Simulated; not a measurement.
**B2+ (quartet): one geometry, many settings at distance B1–B2 = 1.811 Å**

Aim: run B2+ (quartet) at one geometry under a spread of methods and options, and see what each costs and gives.

Method: the settings change from run to run; program: unnamed code, Gaussian basis.

29 further runs of the same task are left out: 8 for a known fault of the program, 15 that didn't finish, 6 set aside as unsound or not needed. Runs told in other sessions of the task aren't counted.

### 1 The system

The geometry derives from a PBE0/def2-TZVP stationary point (not a proven minimum). One bond is set to the value named and the two fragments are kept rigid.

2 atoms, charge 1, spin multiplicity 4.

Atoms are counted from 1 here; the program's logs count them from 0.

Bond lengths: B1–B2 1.811 Å.

Geometry (Å):

```
B     0.00000    0.00000    0.00000
B     0.00000    0.00000    1.81100
```

### 2 MRCISD+Q(relaxed)(5,5)/cc-pVDZ

in.yaml

```yaml
crystal:
  periodic: [false, false, false]
  atoms:
    - {symbol: B, position_ang: [0.000000, 0.000000, 0.000000]}
    - {symbol: B, position_ang: [0.000000, 0.000000, 1.811000]}
basis:
  gaussian: {orbitals: cc-pVDZ}
total_charge: 1
magnetization: {spin_polarized: false, initial_magnetization: 3}
correlation: {method: fic_mrcisd_q_relaxed, electrons: valence, active_space: {window: {electrons: 5, orbitals: 5}}}
accuracy: high
```

Started as:

```console
$ dft run in.yaml --threads 1 --pin off --events-out ev --progress --plain --max-ram 2393MiB
```

The program printed (excerpt; [...] marks lines left out):

```text
Functional definition: HF
  name "HF"
  cite "Fock, Z. Phys. 61, 126 (1930) doi:10.1007/BF01340294"
  parent pbe
[...]
548 factors; integrals over basis functions are off by at most 2.6e-9 eV
[...]
mean field -1328.40330642 eV, -48.8179210867 hartree, gradient 8.6e-9 eV, S^2 3.750000; 12 other end points of the search recorded, 0 dependent functions left out
reference -1328.40330642 eV, -48.8179210867 hartree; 6, 3 occupied and 22, 25 virtual orbitals, 548 factors
state -1328.82866071 eV, -48.8335525687 hartree
contracted CI cycle   1: correlation 0.00000000 eV, 0.0000000000 hartree, residual 8.24e0 eV
contracted CI cycle   2: correlation -1.63351369 eV, -0.0600305209 hartree, residual 2.37e0 eV
contracted CI cycle   3: correlation -1.78327884 eV, -0.0655342885 hartree, residual 9.64e-1 eV
contracted CI cycle   4: correlation -1.80841043 eV, -0.0664578574 hartree, residual 4.68e-1 eV
contracted CI cycle   5: correlation -1.81438459 eV, -0.0666774039 hartree, residual 1.90e-1 eV
contracted CI cycle   6: correlation -1.81539799 eV, -0.0667146454 hartree, residual 7.84e-2 eV
contracted CI cycle   7: correlation -1.81556010 eV, -0.0667206031 hartree, residual 3.56e-2 eV
contracted CI cycle   8: correlation -1.81559740 eV, -0.0667219736 hartree, residual 1.63e-2 eV
contracted CI cycle   9: correlation -1.81560642 eV, -0.0667223052 hartree, residual 7.85e-3 eV
contracted CI cycle  10: correlation -1.81560845 eV, -0.0667223799 hartree, residual 3.98e-3 eV
contracted CI cycle  11: correlation -1.81560893 eV, -0.0667223976 hartree, residual 1.73e-3 eV
contracted CI cycle  12: correlation -1.81560902 eV, -0.0667224009 hartree, residual 7.04e-4 eV
contracted CI cycle  13: correlation -1.81560904 eV, -0.0667224014 hartree, residual 3.54e-4 eV
contracted CI cycle  14: correlation -1.81560904 eV, -0.0667224016 hartree, residual 1.85e-4 eV
contracted CI cycle  15: correlation -1.81560904 eV, -0.0667224016 hartree, residual 8.22e-5 eV
contracted CI cycle  16: correlation -1.81560904 eV, -0.0667224016 hartree, residual 3.75e-5 eV
contracted CI cycle  17: correlation -1.81560904 eV, -0.0667224016 hartree, residual 1.43e-5 eV
contracted CI cycle  18: correlation -1.81560904 eV, -0.0667224016 hartree, residual 5.74e-6 eV
contracted CI cycle  19: correlation -1.81560904 eV, -0.0667224016 hartree, residual 2.47e-6 eV
state -1328.82866071 eV, -48.8335525687 hartree; corrected -1330.75281145 eV, -48.9042638040 hartree
Total energy: -1330.75281145 eV, -48.9042638040 hartree
```

It took 1.7 s on 1 thread of Arm Neoverse V1, shared host.

From the report: 12 determinants; active occupations 1.97, 1.01, 1.00, 0.99, 0.03.

### 3 CCSDT(Q)/B on ROHF/STO-3G

in.yaml

```yaml
crystal:
  periodic: [false, false, false]
  atoms:
    - {symbol: B, position_ang: [0.000000, 0.000000, 0.000000]}
    - {symbol: B, position_ang: [0.000000, 0.000000, 1.811000]}
basis:
  gaussian: {orbitals: STO-3G}
total_charge: 1
magnetization: {spin_polarized: false, initial_magnetization: 3}
correlation: {method: ccsdt_q_b, electrons: all}
scf: {lower_state_search: off}
```

Same command.

The program printed:

```text
Functional definition: HF
  name "HF"
  cite "Fock, Z. Phys. 61, 126 (1930) doi:10.1007/BF01340294"
  parent pbe
  exchange = exact_x
  correlation = 0
these checks for a lower state are left out or cut short: stability, starts, cluster_reference, orbital_swaps, neighbouring_geometries, increment
149 factors; integrals over basis functions are off by at most 2.2e-8 eV
mean field evaluation 1: about -1310.6969 eV, gradient 7.0e0 eV
mean field evaluation 2: about -1310.6998 eV, gradient 6.9e0 eV
mean field evaluation 4: about -1311.7379 eV, gradient 4.5e-1 eV
mean field evaluation 8: about -1311.7411 eV, gradient 1.4e-5 eV
mean field -1311.74109521 eV, -48.2055961190 hartree, gradient 2.3e-7 eV, S^2 3.750000; 0 other end points of the search recorded, 0 dependent functions left out
reference -1311.74109521 eV, -48.2055961190 hartree; 6, 3 occupied and 4, 7 virtual orbitals, 149 factors
second order -1.01096471 eV of doubles, -0.00000188 eV of singles
cycle   1  -1.28899401 eV  change   -3.7e-1 eV  update   6.5e-2
cycle   2  -1.59296874 eV  change   -3.0e-1 eV  update   3.6e-2
cycle   3  -1.66125980 eV  change   -6.8e-2 eV  update   1.4e-2
cycle   4  -1.67853130 eV  change   -1.7e-2 eV  update   3.7e-3
cycle   5  -1.66819327 eV  change    1.0e-2 eV  update   1.4e-3
cycle   6  -1.67494182 eV  change   -6.7e-3 eV  update   6.5e-4
cycle   7  -1.67385312 eV  change    1.1e-3 eV  update   2.7e-4
cycle   8  -1.67317489 eV  change    6.8e-4 eV  update   1.2e-4
cycle   9  -1.67349003 eV  change   -3.2e-4 eV  update   5.4e-5
cycle  10  -1.67344904 eV  change    4.1e-5 eV  update   2.0e-5
cycle  11  -1.67347620 eV  change   -2.7e-5 eV  update   6.6e-6
cycle  12  -1.67347710 eV  change   -9.1e-7 eV  update   2.5e-6
cycle  13  -1.67347555 eV  change    1.6e-6 eV  update   1.0e-6
cycle  14  -1.67347618 eV  change   -6.3e-7 eV  update   4.3e-7
perturbative correction 0.00030117 eV, 0.0000110676 hartree
WARN: these amplitudes may be one of several solutions (largest doubles amplitude 0.17, level shift 1.97 eV)
Total energy: -1313.41427022 eV, -48.2670841666 hartree
Checks for a lower state left out: stability, starts, cluster_reference, orbital_swaps, neighbouring_geometries, increment
```

Wall time 1.2 s (1 thread of Arm Neoverse V1, shared host).

From the report: correlation -1.6732 eV; T1 0.016; largest double amplitude 0.17. The report flags that the cluster equations may have other roots.

### 4 CISDTQ/6-31G

in.yaml

```yaml
crystal:
  periodic: [false, false, false]
  atoms:
    - {symbol: B, position_ang: [0.000000, 0.000000, 0.000000]}
    - {symbol: B, position_ang: [0.000000, 0.000000, 1.811000]}
basis:
  gaussian: {orbitals: 6-31G}
total_charge: 1
magnetization: {spin_polarized: false, initial_magnetization: 3}
correlation: {active_space: {ras: {orbitals: [1, 3, 12], electrons: 5, max_holes: 4, max_particles: 4}, fixed_orbitals: true}}
output: {forces: true}
```

Launched as before.

The program printed (excerpt; [...] marks lines left out):

```text
Functional definition: HF
  name "HF"
  cite "Fock, Z. Phys. 61, 126 (1930) doi:10.1007/BF01340294"
  parent pbe
[...]
252 factors; integrals over basis functions are off by at most 1.6e-4 eV
[...]
mean field -1328.09171717 eV, -48.8064703932 hartree, gradient 1.9e-6 eV, S^2 3.750000; 10 other end points of the search recorded, 0 dependent functions left out
reference -1328.09171717 eV, -48.8064703932 hartree; 6, 3 occupied and 12, 15 virtual orbitals, 252 factors
state -1329.82465364 eV, -48.8701546339 hartree
[...]
Total energy: -1329.82465364 eV, -48.8701546339 hartree
Atom 0 at     0.000000     0.000000     0.000000 Å, force     0.000000    -0.000000     2.136086 eV/Å
Atom 1 at     0.000000     0.000000     1.811000 Å, force    -0.000000     0.000000    -2.136086 eV/Å
Dipole moment:     0.000000    -0.000000     0.000000 e Å
```

Run time: 1.2 s. Hardware: 1 thread of Arm Neoverse V1, shared host.

From the report: 2,882 determinants.

### 5 CISDT/cc-pVDZ

in.yaml

```yaml
crystal:
  periodic: [false, false, false]
  atoms:
    - {symbol: B, position_ang: [0.000000, 0.000000, 0.000000]}
    - {symbol: B, position_ang: [0.000000, 0.000000, 1.811000]}
basis:
  gaussian: {orbitals: cc-pVDZ}
total_charge: 1
magnetization: {spin_polarized: false, initial_magnetization: 3}
correlation: {active_space: {ras: {orbitals: [1, 3, 22], electrons: 5, max_holes: 3, max_particles: 3}, fixed_orbitals: true}}
accuracy: high
scf: {lower_state_search: off}
output: {forces: true}
```

The command is unchanged.

The program printed (excerpt; [...] marks lines left out):

```text
Functional definition: HF
  name "HF"
  cite "Fock, Z. Phys. 61, 126 (1930) doi:10.1007/BF01340294"
  parent pbe
[...]
548 factors; integrals over basis functions are off by at most 2.6e-9 eV
[...]
mean field -1328.40330642 eV, -48.8179210867 hartree, gradient 8.6e-9 eV, S^2 3.750000; 3 other end points of the search recorded, 0 dependent functions left out
reference -1328.40330642 eV, -48.8179210867 hartree; 6, 3 occupied and 22, 25 virtual orbitals, 548 factors
state -1330.70041663 eV, -48.9023383302 hartree
[...]
Total energy: -1330.70041663 eV, -48.9023383302 hartree
Atom 0 at     0.000000     0.000000     0.000000 Å, force    -0.000000     0.000000     2.360596 eV/Å
Atom 1 at     0.000000     0.000000     1.811000 Å, force     0.000000    -0.000000    -2.360596 eV/Å
Dipole moment:    -0.000000    -0.000000     0.000000 e Å
Checks for a lower state left out: starts, cluster_reference, orbital_swaps, neighbouring_geometries, increment
```

Wall time 2.4 s (1 thread of Arm Neoverse V1, shared host).

From the report: 15,728 determinants.

### 6 MRCISD+Q(3,5)/6-31G

in.yaml

```yaml
crystal:
  periodic: [false, false, false]
  atoms:
    - {symbol: B, position_ang: [0.000000, 0.000000, 0.000000]}
    - {symbol: B, position_ang: [0.000000, 0.000000, 1.811000]}
basis:
  gaussian: {orbitals: 6-31G}
total_charge: 1
magnetization: {spin_polarized: false, initial_magnetization: 3}
correlation: {method: fic_mrcisd_q, electrons: outside_noble_gas, active_space: {window: {electrons: 3, orbitals: 5}}}
```

Launched as before.

The program printed (excerpt; [...] marks lines left out):

```text
Functional definition: HF
  name "HF"
  cite "Fock, Z. Phys. 61, 126 (1930) doi:10.1007/BF01340294"
  parent pbe
[...]
252 factors; integrals over basis functions are off by at most 1.6e-4 eV
[...]
mean field -1328.09171717 eV, -48.8064703932 hartree, gradient 1.9e-6 eV, S^2 3.750000; 10 other end points of the search recorded, 0 dependent functions left out
reference -1328.09171717 eV, -48.8064703932 hartree; 6, 3 occupied and 12, 15 virtual orbitals, 252 factors
state -1328.28498217 eV, -48.8135727509 hartree
contracted CI cycle   1: correlation 0.00000000 eV, 0.0000000000 hartree, residual 6.81e0 eV
contracted CI cycle   2: correlation -1.34313638 eV, -0.0493593517 hartree, residual 1.78e0 eV
contracted CI cycle   3: correlation -1.45327228 eV, -0.0534067713 hartree, residual 5.54e-1 eV
contracted CI cycle   4: correlation -1.46405436 eV, -0.0538030054 hartree, residual 1.85e-1 eV
contracted CI cycle   5: correlation -1.46525412 eV, -0.0538470956 hartree, residual 7.45e-2 eV
contracted CI cycle   6: correlation -1.46544712 eV, -0.0538541882 hartree, residual 2.93e-2 eV
contracted CI cycle   7: correlation -1.46547997 eV, -0.0538553954 hartree, residual 1.40e-2 eV
contracted CI cycle   8: correlation -1.46548715 eV, -0.0538556594 hartree, residual 5.76e-3 eV
contracted CI cycle   9: correlation -1.46548833 eV, -0.0538557027 hartree, residual 2.48e-3 eV
contracted CI cycle  10: correlation -1.46548855 eV, -0.0538557109 hartree, residual 1.04e-3 eV
state -1328.28498217 eV, -48.8135727509 hartree; corrected -1329.84374084 eV, -48.8708560755 hartree
Total energy: -1329.84374084 eV, -48.8708560755 hartree
```

Wall time 0.66 s (1 thread of Arm Neoverse V1, shared host).

From the report: 3 determinants; active occupations 1.00, 0.99, 0.99, 0.01, 0.01.

### 7 MRCISD+Q(relaxed)(5,7)/def2-SVP

in.yaml

```yaml
crystal:
  periodic: [false, false, false]
  atoms:
    - {symbol: B, position_ang: [0.000000, 0.000000, 0.000000]}
    - {symbol: B, position_ang: [0.000000, 0.000000, 1.811000]}
basis:
  gaussian: {orbitals: def2-SVP}
total_charge: 1
magnetization: {spin_polarized: false, initial_magnetization: 3}
correlation: {method: fic_mrcisd_q_relaxed, electrons: outside_noble_gas, active_space: {window: {electrons: 5, orbitals: 7}}}
```

Launched as before.

The program printed (excerpt; [...] marks lines left out):

```text
Functional definition: HF
  name "HF"
  cite "Fock, Z. Phys. 61, 126 (1930) doi:10.1007/BF01340294"
  parent pbe
[...]
292 factors; integrals over basis functions are off by at most 7.4e-4 eV
[...]
mean field -1327.12643671 eV, -48.7709969903 hartree, gradient 2.8e-6 eV, S^2 3.750000; 12 other end points of the search recorded, 0 dependent functions left out
reference -1327.12643671 eV, -48.7709969903 hartree; 6, 3 occupied and 22, 25 virtual orbitals, 292 factors
state -1328.41352621 eV, -48.8182966571 hartree
contracted CI cycle   1: correlation 0.00000000 eV, 0.0000000000 hartree, residual 6.61e0 eV
contracted CI cycle   2: correlation -0.89584139 eV, -0.0329215638 hartree, residual 1.72e0 eV
contracted CI cycle   3: correlation -0.96018694 eV, -0.0352862190 hartree, residual 8.38e-1 eV
contracted CI cycle   4: correlation -0.97795014 eV, -0.0359390046 hartree, residual 4.72e-1 eV
contracted CI cycle   5: correlation -0.98353936 eV, -0.0361444048 hartree, residual 2.44e-1 eV
contracted CI cycle   6: correlation -0.98484946 eV, -0.0361925500 hartree, residual 1.09e-1 eV
contracted CI cycle   7: correlation -0.98510516 eV, -0.0362019470 hartree, residual 4.47e-2 eV
contracted CI cycle   8: correlation -0.98515622 eV, -0.0362038232 hartree, residual 2.03e-2 eV
contracted CI cycle   9: correlation -0.98516756 eV, -0.0362042400 hartree, residual 1.08e-2 eV
contracted CI cycle  10: correlation -0.98517065 eV, -0.0362043535 hartree, residual 5.99e-3 eV
contracted CI cycle  11: correlation -0.98517153 eV, -0.0362043860 hartree, residual 2.78e-3 eV
contracted CI cycle  12: correlation -0.98517170 eV, -0.0362043923 hartree, residual 1.37e-3 eV
contracted CI cycle  13: correlation -0.98517174 eV, -0.0362043937 hartree, residual 6.20e-4 eV
state -1328.41352621 eV, -48.8182966571 hartree; corrected -1329.42676516 eV, -48.8555325019 hartree
Total energy: -1329.42676516 eV, -48.8555325019 hartree
```

Run time: 2.1 s. Hardware: 1 thread of Arm Neoverse V1, shared host.

From the report: 29 determinants; active occupations 1.94, 1.01, 0.99, 0.98, 0.04, 0.03, 0.02.

### 8 CCSDT(Q)/B on UHF/def2-mTZVP

in.yaml

```yaml
crystal:
  periodic: [false, false, false]
  atoms:
    - {symbol: B, position_ang: [0.000000, 0.000000, 0.000000]}
    - {symbol: B, position_ang: [0.000000, 0.000000, 1.811000]}
basis:
  gaussian: {orbitals: def2-mTZVP, point_charges: [{charge: -1.00, position_ang: [4.205, 0.702, -0.338]}]}
total_charge: 1
magnetization: {spin_polarized: true, initial_magnetization: 3}
correlation: {method: ccsdt_q_b, electrons: outside_noble_gas}
accuracy: high
```

Launched as before.

The program printed (excerpt; [...] marks lines left out):

```text
Functional definition: HF
  name "HF"
  cite "Fock, Z. Phys. 61, 126 (1930) doi:10.1007/BF01340294"
  parent pbe
[...]
691 factors; integrals over basis functions are off by at most 2.8e-9 eV
[...]
mean field -1331.84880713 eV, -48.9445409025 hartree, gradient 3.7e-8 eV, S^2 3.752275; 15 other end points of the search recorded, 0 dependent functions left out
determinant -1331.84880713 eV, -48.9445409025 hartree, with singles and doubles -1333.98212929 eV, -49.0229390459 hartree
determinant -1331.72007488 eV, -48.9398100794 hartree, with singles and doubles -1333.85095799 eV, -49.0181185894 hartree
determinant -1330.03061501 eV, -48.8777235745 hartree, with singles and doubles -1332.91851641 eV, -48.9838519933 hartree
determinant -1328.76302513 eV, -48.8311405056 hartree, with singles and doubles -1330.40596569 eV, -48.8915174577 hartree
determinant -1328.54414751 eV, -48.8230969015 hartree, with singles and doubles -1330.19736772 eV, -48.8838516234 hartree
determinant -1331.84880713 eV, -48.9445409025 hartree, with singles and doubles -1334.00312062 eV, -49.0237104630 hartree
determinant -1331.72007488 eV, -48.9398100794 hartree, with singles and doubles -1333.87376692 eV, -49.0189568022 hartree
2 core orbitals not correlated: weight in the atoms' cores, before any rotation towards them, 1.000 or more for the frozen orbitals, at most 0.000 for the correlated occupied ones
reference -1331.84880713 eV, -48.9445409025 hartree; 4, 1 occupied and 32, 35 virtual orbitals, 691 factors
second order -1.59092305 eV of doubles, -0.00000000 eV of singles
cycle   1  -1.92269965 eV  change   -3.3e-1 eV  update   6.2e-2
[...]
cycle  34  -2.26964442 eV  change  -3.6e-10 eV  update  3.9e-10
perturbative correction -0.00280688 eV, -0.0001031510 hartree
Total energy: -1334.12125843 eV, -49.0280519475 hartree
```

Run time: 12 s. Hardware: 1 thread of Arm Neoverse V1, shared host.

From the report: ⟨S²⟩ of the determinant 3.752 (pure quartet: 3.75); correlation -2.2725 eV; T1 0.032; largest double amplitude 0.13.

### 9 CCSD(T) on ROHF/cc-pVTZ

in.yaml

```yaml
crystal:
  periodic: [false, false, false]
  atoms:
    - {symbol: B, position_ang: [0.000000, 0.000000, 0.000000]}
    - {symbol: B, position_ang: [0.000000, 0.000000, 1.811000]}
basis:
  gaussian: {orbitals: cc-pVTZ}
total_charge: 1
magnetization: {spin_polarized: false, initial_magnetization: 3}
correlation: {method: ccsd_t, electrons: outside_noble_gas}
scf: {lower_state_search: full}
```

Launched as before.

The program printed (excerpt; [...] marks lines left out):

```text
Functional definition: HF
  name "HF"
  cite "Fock, Z. Phys. 61, 126 (1930) doi:10.1007/BF01340294"
  parent pbe
[...]
363 factors; integrals over basis functions are off by at most 6.9e-4 eV
[...]
mean field -1328.57993600 eV, -48.8244121043 hartree, gradient 1.8e-6 eV, S^2 3.750000; 18 other end points of the search recorded, 0 dependent functions left out
[...]
determinant -1328.57993600 eV, -48.8244121043 hartree, with singles and doubles -1331.10218977 eV, -48.9171032206 hartree
determinant -1326.46248981 eV, -48.7465973921 hartree, with singles and doubles -1330.21600619 eV, -48.8845365746 hartree
2 core orbitals not correlated: weight in the atoms' cores, before any rotation towards them, 1.000 or more for the frozen orbitals, at most 0.000 for the correlated occupied ones
reference -1328.57993600 eV, -48.8244121043 hartree; 4, 1 occupied and 54, 57 virtual orbitals, 363 factors
second order -1.90957613 eV of doubles, -0.02842375 eV of singles
cycle   1  -2.47852072 eV  change   -1.6e-1 eV  update   2.0e-2
[...]
cycle   9  -2.50411307 eV  change    7.5e-7 eV  update   4.2e-6
perturbative correction -0.10855393 eV, -0.0039892834 hartree
Total energy: -1331.19260300 eV, -48.9204258456 hartree
```

Wall time 2 s (1 thread of Arm Neoverse V1, shared host).

From the report: correlation -2.6127 eV; T1 0.025; largest double amplitude 0.10.

### 10 BCCD(T)/cc-pVDZ

in.yaml

```yaml
crystal:
  periodic: [false, false, false]
  atoms:
    - {symbol: B, position_ang: [0.000000, 0.000000, 0.000000]}
    - {symbol: B, position_ang: [0.000000, 0.000000, 1.811000]}
basis:
  gaussian: {orbitals: cc-pVDZ}
total_charge: 1
magnetization: {spin_polarized: false, initial_magnetization: 3}
hamiltonian: {xc: {name: r2SCAN}, pseudopotentials: {relativity: none}}
correlation: {method: bccd_t, electrons: all}
accuracy: high
output: {forces: true}
```

Same command.

The program printed (excerpt; [...] marks lines left out):

```text
Functional definition: r2SCAN
  name "r2SCAN"
  cite "Furness, Kaplan, Ning, Perdew & Sun, J. Phys. Chem. Lett. 11, 8208 (2020) doi:10.1021/acs.jpclett.0c02405"
  cite "Furness, Kaplan, Ning, Perdew & Sun, J. Phys. Chem. Lett. 11, 9248 (2020) doi:10.1021/acs.jpclett.0c03077"
  parent r2scan
[...]
548 factors; integrals over basis functions are off by at most 2.6e-9 eV
[...]
mean field -1334.03590048 eV, -49.0249151008 hartree, gradient 4.9e-9 eV, S^2 3.750000; 9 other end points of the search recorded, 0 dependent functions left out
[...]
reference -1328.25065597 eV, -48.8123112862 hartree; 6, 3 occupied and 22, 25 virtual orbitals, 548 factors
second order -1.74194779 eV of doubles, -0.13399966 eV of singles
cycle   1  -2.23175251 eV  change   -3.6e-1 eV  update   5.2e-2
[...]
cycle  20  -2.40906267 eV  change  -3.5e-10 eV  update  7.0e-10
perturbative correction -0.08135341 eV, -0.0029896827 hartree
[...]
Total energy: -1330.74107205 eV, -48.9038323893 hartree
Atom 0 at     0.000000     0.000000     0.000000 Å, force    -0.000000    -0.000000     2.437967 eV/Å
Atom 1 at     0.000000     0.000000     1.811000 Å, force    -0.000000     0.000000    -2.437967 eV/Å
Dipole moment:    -0.000000     0.000000     0.000000 e Å
```

Wall time 10 s (1 thread of Arm Neoverse V1, shared host).

From the report: correlation -2.4904 eV; largest double amplitude 0.11.

### 11 All runs side by side

Where basis and cores are those of an earlier FCI/cc-pVTZ run (-1331.2296 eV), and the records show the same count of frozen orbitals and kind of state, the miss against it is given; a blank cell means that this couldn't be shown. † marks a result that the program doubts.

| level | correlated | functions | energy (eV) | from FCI (meV) | time |
| --- | --- | --- | --- | --- | --- |
| MRCISD+Q(relaxed)(5,5)/cc-pVDZ | valence | 28 | -1330.7528 |  | 1.7 s |
| CCSDT(Q)/B on ROHF/STO-3G † | all | 10 | -1313.4143 |  | 1.2 s |
| CISDTQ/6-31G | outside noble gas | 18 | -1329.8247 |  | 1.2 s |
| CISDT/cc-pVDZ | valence | 28 | -1330.7004 |  | 2.4 s |
| MRCISD+Q(3,5)/6-31G | outside noble gas | 18 | -1329.8437 |  | 0.66 s |
| MRCISD+Q(relaxed)(5,7)/def2-SVP | outside noble gas | 28 | -1329.4268 |  | 2.1 s |
| CCSDT(Q)/B on UHF/def2-mTZVP (beside a point charge) | outside noble gas | 38 | -1334.1213 |  | 12 s |
| CCSD(T) on ROHF/cc-pVTZ | outside noble gas | 60 | -1331.1926 | 37.0 | 2 s |
| BCCD(T)/cc-pVDZ (on r2SCAN orbitals) | all | 28 | -1330.7411 |  | 10 s |

### 12 Outcome

| quantity | value |
| --- | --- |
| runs | 9 |
| quickest | MRCISD+Q(3,5)/6-31G, 0.66 s |
| slowest | CCSDT(Q)/B on UHF/def2-mTZVP (beside a point charge), 12 s |

What this shows: Total energies in different bases, with other cores or another treatment of relativity can't be set against each other. CCSDT(Q)/B on UHF/def2-mTZVP (beside a point charge) took 17 times as long as MRCISD+Q(3,5)/6-31G; the jobs differ in more than the method.
